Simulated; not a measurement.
Q: ZnCu$_{2}$SnSe$_{4}$ in space group I-4 (No. 82; Pearson symbol tI16) is relaxed with plane-wave PAW HSE06. What lattice parameters of the conventional cell result?

A: a = 5.735 Å, c = 11.421 Å.

Q: Give the free coordinates with the occupied sites.

A: In one choice of origin and axes:

```
atom  site  symmetry       x       y       z
----  ----  --------  ------  ------  ------
Cu      2a      -4..  0.0000  0.0000  0.0000
Cu      2c      -4..  0.0000  0.5000  0.2500
Zn      2d      -4..  0.5000  0.0000  0.2500
Sn      2b      -4..  0.0000  0.0000  0.5000
Se      8g         1  0.2560  0.2610  0.3712
```

Q: Is it a metal or does it have a gap at this level?

A: A gap of 0.87 eV, direct.

Measured, for comparison: c (Å) 11.360 [temperature not stated; as given in Sergiy Zamulko, Kristian Berland, Clas Persson, physica status solidi (a) (2018), arXiv:1806.03524] against 11.421. The calculation is for a static lattice.

The HSE06 relaxation kept the symmetry of its start. The run is not spin-polarised. The hybrid was solved on a coarse mesh, the path and, where they were found, the r²SCAN edge points; its band edges are the extreme levels among these. Spin–orbit coupling is left out wherever it is not named.

Potentials: the later of the program's two PAW sets.
